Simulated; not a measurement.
# NH₂O (doublet): the correlation ladder at distance N1–O2 = 1.075 Å, cc-pVDZ, part 2 of 2

Gaussian basis; cc-pVDZ, core rule «outside noble gas», up to 2 orbitals frozen.

**9. CASSCF and MRCISD+Q, 3 electrons in 3 orbitals**

File in.yaml:

```yaml
crystal:
  periodic: [false, false, false]
  atoms:
    - {symbol: N, position_ang: [0.000000, -0.140384, 0.554704]}
    - {symbol: O, position_ang: [0.000000, 0.119234, -0.488475]}
    - {symbol: H, position_ang: [0.000000, 0.787851, 0.991692]}
    - {symbol: H, position_ang: [0.000000, -0.729664, -0.946310]}
basis:
  gaussian: {orbitals: cc-pVDZ}
magnetization: {spin_polarized: false, initial_magnetization: 1}
correlation: {method: fic_mrcisd_q, electrons: outside_noble_gas, active_space: {window: {electrons: 3, orbitals: 3}}}
```

On the command line:

```console
$ dft run in.yaml --threads 1 --pin off --events-out ev --progress --plain --max-ram 2393MiB
```

Log (excerpt; [...] marks lines left out):

```text
Functional definition: HF
  name "HF"
  cite "Fock, Z. Phys. 61, 126 (1930) doi:10.1007/BF01340294"
  parent pbe
[...]
353 factors; integrals over basis functions are off by at most 1.4e-3 eV
[...]
mean field -3544.99322034 eV, -130.2760979646 hartree, gradient 3.5e-6 eV, S^2 0.750000; 0 other end points of the search recorded, 0 dependent functions left out
reference -3544.99322034 eV, -130.2760979646 hartree; 9, 8 occupied and 29, 30 virtual orbitals, 353 factors
state -3545.58708018 eV, -130.2979219115 hartree
contracted CI cycle   1: correlation 0.00000000 eV, 0.0000000000 hartree, residual 3.23e1 eV
contracted CI cycle   2: correlation -8.04461624 eV, -0.2956341941 hartree, residual 4.98e0 eV
contracted CI cycle   3: correlation -8.27996498 eV, -0.3042831007 hartree, residual 1.22e0 eV
contracted CI cycle   4: correlation -8.29610028 eV, -0.3048760621 hartree, residual 3.53e-1 eV
[...]
contracted CI cycle   3: correlation -8.31273593 eV, -0.3054874109 hartree, residual 1.14e0 eV
contracted CI cycle   4: correlation -8.32679778 eV, -0.3060041742 hartree, residual 3.31e-1 eV
contracted CI cycle   5: correlation -8.32818825 eV, -0.3060552730 hartree, residual 1.12e-1 eV
contracted CI cycle   6: correlation -8.32834526 eV, -0.3060610430 hartree, residual 3.79e-2 eV
contracted CI cycle   7: correlation -8.32836273 eV, -0.3060616852 hartree, residual 1.22e-2 eV
contracted CI cycle   8: correlation -8.32836463 eV, -0.3060617551 hartree, residual 3.85e-3 eV
contracted CI cycle   9: correlation -8.32836484 eV, -0.3060617626 hartree, residual 1.37e-3 eV
state -3545.55664194 eV, -130.2968033266 hartree; corrected -3554.52887197 eV, -130.6265266986 hartree
state -3545.58708018 eV, -130.2979219115 hartree; corrected -3554.53300615 eV, -130.6266786268 hartree
the orbitals are reached from a further start. From the first start the search ends at -3545.55663501 eV, -130.2968030720 hartree
Total energy: -3554.53300615 eV, -130.6266786268 hartree
```

It took 0.78 s on 1 thread of Intel Xeon 6975P-C, shared host.

From the report: 5 determinants; active occupations 1.98, 1.00, 0.02.

**10. CASSCF and NEVPT2, 3 electrons in 3 orbitals**

in.yaml, as its differences from that of step 9:

```diff
@@ -10,2 +10,2 @@
 magnetization: {spin_polarized: false, initial_magnetization: 1}
-correlation: {method: fic_mrcisd_q, electrons: outside_noble_gas, active_space: {window: {electrons: 3, orbitals: 3}}}
+correlation: {method: sc_nevpt2, electrons: outside_noble_gas, active_space: {window: {electrons: 3, orbitals: 3}}}
```

Same command.

Log (excerpt; [...] marks lines left out):

```text
Functional definition: HF
  name "HF"
  cite "Fock, Z. Phys. 61, 126 (1930) doi:10.1007/BF01340294"
  parent pbe
[...]
353 factors; integrals over basis functions are off by at most 1.4e-3 eV
[...]
mean field -3544.99322034 eV, -130.2760979646 hartree, gradient 3.5e-6 eV, S^2 0.750000; 0 other end points of the search recorded, 0 dependent functions left out
reference -3544.99322034 eV, -130.2760979646 hartree; 9, 8 occupied and 29, 30 virtual orbitals, 353 factors
state -3545.58708018 eV, -130.2979219115 hartree
state -3545.58708018 eV, -130.2979219115 hartree; corrected -3553.93852750 eV, -130.6048319395 hartree
state -3545.55664194 eV, -130.2968033266 hartree
state -3545.55664194 eV, -130.2968033266 hartree; corrected -3553.94312148 eV, -130.6050007652 hartree
state -3545.55664194 eV, -130.2968033266 hartree; corrected -3553.94312148 eV, -130.6050007652 hartree
WARN: the results are in doubt because another end's mean lies 0.030 eV lower, and its corrected mean 0.005 eV higher
Total energy: -3553.94312148 eV, -130.6050007652 hartree
In doubt: another end's mean lies 0.030 eV lower, and its corrected mean 0.005 eV higher
```

It took 0.36 s on 1 thread of Intel Xeon 6975P-C, shared host.

From the report: 5 determinants; active occupations 1.98, 1.00, 0.02. The program marks this result as in doubt; its last lines say why.

**11. CASSCF and MRCISD+Q, 13 electrons in 10 orbitals**

in.yaml, as its differences from that of step 10:

```diff
@@ -10,2 +10,2 @@
 magnetization: {spin_polarized: false, initial_magnetization: 1}
-correlation: {method: sc_nevpt2, electrons: outside_noble_gas, active_space: {window: {electrons: 3, orbitals: 3}}}
+correlation: {method: fic_mrcisd_q, electrons: outside_noble_gas, active_space: {window: {electrons: 13, orbitals: 10}, shells: [{species: H, l: s, shell: 1}, {species: "N", l: s, shell: 2}, {species: "N", l: p, shell: 2}, {species: O, l: s, shell: 2}, {species: O, l: p, shell: 2}]}}
```

Launched as before.

Log (excerpt; [...] marks lines left out):

```text
Functional definition: HF
  name "HF"
  cite "Fock, Z. Phys. 61, 126 (1930) doi:10.1007/BF01340294"
  parent pbe
[...]
689 factors; integrals over basis functions are off by at most 1.9e-7 eV
[...]
mean field -3544.99329171 eV, -130.2761005875 hartree, gradient 3.5e-6 eV, S^2 0.750000; 0 other end points of the search recorded, 0 dependent functions left out
reference -3544.99329171 eV, -130.2761005875 hartree; 9, 8 occupied and 29, 30 virtual orbitals, 689 factors
state -3547.32160017 eV, -130.3616643454 hartree
contracted CI cycle   1: correlation 0.00000000 eV, 0.0000000000 hartree, residual 2.94e1 eV
contracted CI cycle   2: correlation -6.59113258 eV, -0.2422196547 hartree, residual 5.22e0 eV
contracted CI cycle   3: correlation -6.81771583 eV, -0.2505464355 hartree, residual 1.01e0 eV
contracted CI cycle   4: correlation -6.82746279 eV, -0.2509046298 hartree, residual 2.43e-1 eV
contracted CI cycle   5: correlation -6.82800504 eV, -0.2509245571 hartree, residual 5.46e-2 eV
contracted CI cycle   6: correlation -6.82803223 eV, -0.2509255564 hartree, residual 1.20e-2 eV
contracted CI cycle   7: correlation -6.82803358 eV, -0.2509256060 hartree, residual 2.80e-3 eV
contracted CI cycle   8: correlation -6.82803366 eV, -0.2509256089 hartree, residual 7.25e-4 eV
state -3547.32160017 eV, -130.3616643454 hartree; corrected -3554.57112597 eV, -130.6280795047 hartree
Total energy: -3554.57112597 eV, -130.6280795047 hartree
Checks for a lower state left out: starts, orbital_swaps
```

It took 5.5 s on 1 thread of Intel Xeon 6975P-C, shared host; peak memory 0.55 GiB.

From the report: 12,656 determinants; active occupations 2.00, 2.00, 1.99, 1.99, 1.98, 1.97, 1.01, 0.03, 0.02, 0.02.

**12. CASSCF and NEVPT2, 13 electrons in 10 orbitals**

File in.yaml:

```yaml
crystal:
  periodic: [false, false, false]
  atoms:
    - {symbol: N, position_ang: [0.000000, -0.140384, 0.554704]}
    - {symbol: O, position_ang: [0.000000, 0.119234, -0.488475]}
    - {symbol: H, position_ang: [0.000000, 0.787851, 0.991692]}
    - {symbol: H, position_ang: [0.000000, -0.729664, -0.946310]}
basis:
  gaussian: {orbitals: cc-pVDZ}
magnetization: {spin_polarized: false, initial_magnetization: 1}
correlation: {method: sc_nevpt2, electrons: outside_noble_gas, active_space: {window: {electrons: 13, orbitals: 10}, shells: [{species: H, l: s, shell: 1}, {species: "N", l: s, shell: 2}, {species: "N", l: p, shell: 2}, {species: O, l: s, shell: 2}, {species: O, l: p, shell: 2}]}}
```

Same command.

Log:

```text
Functional definition: HF
  name "HF"
  cite "Fock, Z. Phys. 61, 126 (1930) doi:10.1007/BF01340294"
  parent pbe
  exchange = exact_x
  correlation = 0
689 factors; integrals over basis functions are off by at most 1.9e-7 eV
mean field evaluation 1: about -3543.8919 eV, gradient 2.0e1 eV
mean field evaluation 2: about -3543.9979 eV, gradient 2.0e1 eV
mean field evaluation 4: about -3544.9749 eV, gradient 2.0e0 eV
mean field evaluation 8: about -3544.9928 eV, gradient 1.7e-1 eV
mean field evaluation 16: about -3544.9933 eV, gradient 3.5e-6 eV
mean field -3544.99329171 eV, -130.2761005875 hartree, gradient 3.5e-6 eV, S^2 0.750000; 0 other end points of the search recorded, 0 dependent functions left out
reference -3544.99329171 eV, -130.2761005875 hartree; 9, 8 occupied and 29, 30 virtual orbitals, 689 factors
state -3547.32160017 eV, -130.3616643454 hartree
state -3547.32160017 eV, -130.3616643454 hartree; corrected -3553.51130327 eV, -130.5891317385 hartree
Total energy: -3553.51130327 eV, -130.5891317385 hartree
Checks for a lower state left out: starts, orbital_swaps
```

It took 2.3 s on 1 thread of Intel Xeon 6975P-C, shared host.

From the report: 12,656 determinants; active occupations 2.00, 2.00, 1.99, 1.99, 1.98, 1.97, 1.01, 0.03, 0.02, 0.02.

**13. Natural occupations**

Natural occupations of the CASSCF valence state about the gap (report; correlated orbitals 3 to 10): 1.993, 1.986, 1.979, 1.973, 1.007, 0.026, 0.024, 0.016. The count of effectively unpaired electrons, Σ n²(2 − n)², is 1.01; a single determinant of this spin has 1.

**14. All levels against the top one**

The yardstick is UCCSDT(Q), where the cluster series has nearly closed. Rows without a time come out of other runs: HF, MP2 and CCSD of CCSD(T), CCSDT of CCSDT(Q), CASSCF and MRCISD of the multireference runs.

Differences are taken before rounding.

```csv
method,energy from the lowest RHF (kcal/mol),from UCCSDT(Q) (kcal/mol),time
RHF,0.00,+222.14,
UHF,-3.46,+218.68,
RMP2,-205.91,+16.23,
UMP2,-205.02,+17.12,
CISD,-202.99,+19.14,2.8 s
RCCSD,-217.34,+4.79,
UCCSD,-217.44,+4.69,
RCCSD(T),-221.54,+0.60,0.69 s
UCCSD(T),-221.54,+0.59,0.66 s
BCCD(T),-221.54,+0.59,0.9 s
RCCSDT,-221.73,+0.41,
UCCSDT,-221.74,+0.39,
RCCSDT(Q),-222.12,+0.02,21 s
UCCSDT(Q),-222.14,0,16 s
CASSCF pair,-13.69,+208.44,
MRCISD pair,-205.05,+17.09,
MRCISD+Q pair,-219.99,+2.14,0.78 s
CASSCF valence,-53.69,+168.44,
NEVPT2 valence,-196.43,+25.70,2.3 s
MRCISD valence,-211.15,+10.98,
MRCISD+Q valence,-220.87,+1.26,5.5 s
```

Among the levels timed on like hardware and quicker than the yardstick, those that no quicker one beats, quickest first: UCCSD(T) (0.66 s, +0.59 kcal/mol); BCCD(T) (0.9 s, +0.59 kcal/mol). Runs this short are mostly start-up, so their order is noise.

Not comparable, so not listed: CASSCF and NEVPT2, 3 electrons in 3 orbitals (they don't share determinant, frozen orbitals or solution with the rows shown, or repeat one).

**15. Results**

What follows sums up all 2 parts.

```
                         quantity                                                   value
   UCCSDT(Q) below the RHF energy                                              -9.6328 eV
              RMP2 from UCCSDT(Q)                                         +16.23 kcal/mol
              UMP2 from UCCSDT(Q)                                         +17.12 kcal/mol
             RCCSD from UCCSDT(Q)                                          +4.79 kcal/mol
          RCCSD(T) from UCCSDT(Q)                                          +0.60 kcal/mol
          UCCSD(T) from UCCSDT(Q)                                          +0.59 kcal/mol
         RCCSDT(Q) from UCCSDT(Q)                                          +0.02 kcal/mol
     MRCISD+Q pair from UCCSDT(Q)                                          +2.14 kcal/mol
    NEVPT2 valence from UCCSDT(Q)                                         +25.70 kcal/mol
  MRCISD+Q valence from UCCSDT(Q)                                          +1.26 kcal/mol
levels within 1 kcal/mol (43 meV)  RCCSD(T), UCCSD(T), BCCD(T), RCCSDT, UCCSDT, RCCSDT(Q)
                    T1 diagnostic                                                   0.014
   effectively unpaired electrons                                                    1.01
```

RCCSD(T) misses by +0.60 kcal/mol, 0.3 % of the correlation energy. One determinant dominates. Of the multireference levels listed MRCISD+Q valence comes nearest in total energy (+1.26 kcal/mol), which doesn't show that its space is the better one. These misses are within one basis, not against nature; the frozen cores of restricted and unrestricted runs differ, which can shift their rows.
